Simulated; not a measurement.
# SiPN (triplet): trial inputs and their diagnosis

3 inputs are run for SiPN (triplet) as typed; the log has to tell whether the result can be used and what must change.

Program: an electronic-structure code, Gaussian basis. Level of theory: the settings change from run to run. These are calculated values, not measurements.

25 further runs of the same task are left out: 8 for a known fault of the program, 8 that didn't finish, 9 set aside as unsound or not needed.

**1. The geometry**

The geometry is a PBE0/def2-TZVP stationary point (not a proven minimum) of the parent state, kept for this charge and spin.

3 atoms, charge 0, spin multiplicity 3.

Atoms are counted from 1 here; the program's logs count them from 0.

Bond lengths: P1–N2 1.566 Å, N2–Si3 1.632 Å. Angles: P1–N2–Si3 180.0°.

As a file:

```
atom   x (Å)   y (Å)    z (Å)
  P1  0.0000  0.0000   1.5882
  N2  0.0000  0.0000   0.0219
 Si3  0.0000  0.0000  -1.6101
```

**2. Attempt 1**

File in.yaml:

```yaml
crystal:
  periodic: [false, false, false]
  atoms:
    - {symbol: P, position_ang: [0.000000, 0.000000, 1.588200]}
    - {symbol: N, position_ang: [0.000000, 0.000000, 0.021900]}
    - {symbol: Si, position_ang: [0.000000, 0.000000, -1.610100]}
basis:
  gaussian: {orbitals: cc-pVDZ}
magnetization: {spin_polarized: false, initial_magnetization: 2}
correlation: {method: ccsdtqp, electrons: all, diis_vectors: 2}
output: {forces: true}
```

Command:

```
dft run in.yaml --threads 1 --pin off --events-out ev --progress --plain --max-ram 2393MiB
```

Standard output:

```text
Error: YAML parse error: error: line 10 column 23: unknown variant `ccsdtqp`, expected one of mp2, rpa, ccsd, ccsd_t, bccd, bccd_t, ccsdt, ccsdt_q, ccsdt_q_b, ccsdtq, fci, sc_nevpt2, fic_nevpt4_sd, fic_mrcisd_q, fic_mrcisd_q_relaxed
  --> <input>:10:23
   |
 8 |   gaussian: {orbitals: cc-pVDZ}
 9 | magnetization: {spin_polarized: false, initial_magnetization: 2}
10 | correlation: {method: ccsdtqp, electrons: all, diis_vectors: 2}
   |                       ^ unknown variant `ccsdtqp`, expected one of mp2, rpa, ccsd, ccsd_t, bccd, bccd_t, ccsdt, ccsdt_q, ccsdt_q_b, ccsdtq, fci, sc_nevpt2, fic_nevpt4_sd, fic_mrcisd_q, fic_mrcisd_q_relaxed
11 | output: {forces: true}
   |
```

Run time: 0.03 s. Hardware: 1 thread of Intel Xeon 6975P-C, shared host.

What is wrong: The run was refused. The method's name isn't one that the program knows. Cure: name one from the list in the message.

**3. Attempt 2**

File in.yaml:

```yaml
crystal:
  periodic: [false, false, false]
  atoms:
    - {symbol: P, position_ang: [0.000000, 0.000000, 1.588200]}
    - {symbol: N, position_ang: [0.000000, 0.000000, 0.021900]}
    - {symbol: Si, position_ang: [0.000000, 0.000000, -1.610100]}
basis:
  gaussian: {orbitals: cc-pVDZ}
magnetization: {spin_polarized: false, initial_magnetization: 2}
correlation: {method: fic_mrcisd_q, electrons: valence, active_space: {window: {electrons: 2, orbitals: 1}}}
accuracy: high
```

Same command.

Standard output:

```text
Functional definition: HF
  name "HF"
  cite "Fock, Z. Phys. 61, 126 (1930) doi:10.1007/BF01340294"
  parent pbe
  exchange = exact_x
  correlation = 0
1000 factors; integrals over basis functions are off by at most 3.0e-9 eV
mean field evaluation 1: about -18612.5034 eV, gradient 2.8e1 eV
mean field evaluation 2: about -18612.5163 eV, gradient 2.8e1 eV
mean field evaluation 4: about -18614.5172 eV, gradient 3.2e0 eV
mean field evaluation 8: about -18614.6282 eV, gradient 1.8e-1 eV
mean field evaluation 16: about -18607.7066 eV, gradient 6.8e0 eV
mean field evaluation 32: about -18612.7434 eV, gradient 1.0e-8 eV
mean field evaluation 64: about -18612.7434 eV, gradient 2.6e-5 eV
mean field -18614.62846767 eV, -684.0749787384 hartree, gradient 8.5e-8 eV, S^2 2.000000; 6 other end points of the search recorded, 0 dependent functions left out
reference -18614.62846767 eV, -684.0749787384 hartree; 19, 17 occupied and 31, 33 virtual orbitals, 1000 factors
Error: 2 electrons in 1 orbitals form no window around the highest filled level of the reference
```

Wall time 1.3 s (1 thread of Intel Xeon 6975P-C, shared host).

What is wrong: The run stopped with an error. The active window can't be built from these electrons and orbitals. Fix: choose counts that fit the spin, the electrons and the basis.

**4. Attempt 3**

File in.yaml:

```yaml
crystal:
  periodic: [false, false, false]
  atoms:
    - {symbol: P, position_ang: [0.000000, 0.300000, 0.021900]}
    - {symbol: N, position_ang: [0.000000, 0.000000, 0.021900]}
    - {symbol: Si, position_ang: [0.000000, 0.000000, -1.610100]}
basis:
  gaussian: {orbitals: cc-pVDZ}
magnetization: {spin_polarized: false, initial_magnetization: 2}
correlation: {method: ccsd, electrons: outside_noble_gas}
```

The command is unchanged.

Standard output, cut to the lines that bear on the results:

```text
Functional definition: HF
  name "HF"
  cite "Fock, Z. Phys. 61, 126 (1930) doi:10.1007/BF01340294"
  parent pbe
[...]
520 factors; integrals over basis functions are off by at most 4.2e-4 eV
[...]
a density is far from that of the atoms, so the factors are made again for it
581 factors; integrals over basis functions are off by at most 1.1e-4 eV
[...]
mean field -17394.18622432 eV, -639.2245535408 hartree, gradient 5.5e-6 eV, S^2 2.000000; 17 other end points of the search recorded, 0 dependent functions left out
[...]
determinant -17394.18622432 eV, -639.2245535408 hartree, with singles and doubles -17401.18298515 eV, -639.4816797589 hartree
determinant -17394.15811704 eV, -639.2235206175 hartree, with singles and doubles -17401.21106343 eV, -639.4827116164 hartree
[...]
determinant -17390.89836826 eV, -639.1037270593 hartree, with singles and doubles -17398.21571639 eV, -639.3726346430 hartree
determinant -17394.18622432 eV, -639.2245535408 hartree, with singles and doubles -17401.18380772 eV, -639.4817099878 hartree
determinant -17394.15811704 eV, -639.2235206175 hartree, with singles and doubles -17401.21305047 eV, -639.4827846388 hartree
determinant -17393.51153027 eV, -639.1997589918 hartree, with singles and doubles -17400.84063264 eV, -639.4690985362 hartree
11 core orbitals not correlated: weight in the atoms' cores, before any rotation towards them, 0.910 or more for the frozen orbitals, at most 0.056 for the correlated occupied ones
reference -17394.15811704 eV, -639.2235206175 hartree; 8, 6 occupied and 31, 33 virtual orbitals, 581 factors
second order -6.05298982 eV of doubles, -0.12734416 eV of singles
cycle   1  -7.05493307 eV  change    3.6e-7 eV  update   2.5e-6
Total energy: -17401.21305011 eV, -639.4827846257 hartree
```

Wall time 11 s (1 thread of Intel Xeon 6975P-C, shared host).

Diagnosis: The run converged, which proves nothing about the input. One atom lies on top of another. The shortest distance is 0.30 Å, against 1.57 Å in the geometry of step 1. Its energy belongs to another geometry. Fix: restore its position.

**5. How the runs ended**

```
attempt                  level                ended                                                               cause    time
      1      'ccsdtqp'/cc-pVDZ              refused                  the method's name isn't one that the program knows  0.03 s
      2  MRCISD+Q(2,1)/cc-pVDZ  stopped by an error  the active window can't be built from these electrons and orbitals   1.3 s
      3   CCSD on ROHF/cc-pVDZ            converged                                     one atom lies on top of another    11 s
```

1 refused, 1 stopped by an error, 1 converged. The input that converges on a wrong geometry or spin is the dangerous one: no error points at it, so geometry and ⟨S²⟩ have to be checked.
